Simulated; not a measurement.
Results of r²SCAN (PAW) for antifluorite Mg2Ge.

Run with plane-wave cutoff 500 eV, 12×12×12 k mesh, Fermi–Dirac smearing 0.05 eV, scalar-relativistic PAW data made under PBE.

Cell (relaxed at this level):

Mg$_{2}$Ge has the cubic space group Fm-3m (No. 225), the anti-fluorite structure, Pearson symbol cF12. Conventional cell: a = b = c = 6.3672 Å, α = β = γ = 90.00°. Mg on 8c is coordinated by 4 Ge at 2.757 Å (tetrahedral). Ge on 4a has 8 Mg at 2.757 Å (cubic). (Neighbours: up to the widest gap in distance over summed covalent radii, below 1.35, at either atom; cation-cation and far metal-metal contacts left out.)
(The calculation used a cell of 3 atoms; values per cell refer to that cell.)

Q: Predict the band gap.

A: 
* **band gap**: 0.44 eV (on the SCF k mesh)

Measured, for comparison: band gap 0.74 eV (temperature not stated, not corrected to a static lattice, indirect, Γ–X; as tabulated in Ryu et al. (2019), arXiv:1905.06140).

Spin–orbit coupling is not included.

Computed values are for the static lattice.

It cost around 50 core-seconds (rough) of CPU time.

The program is a code for electronic structure.
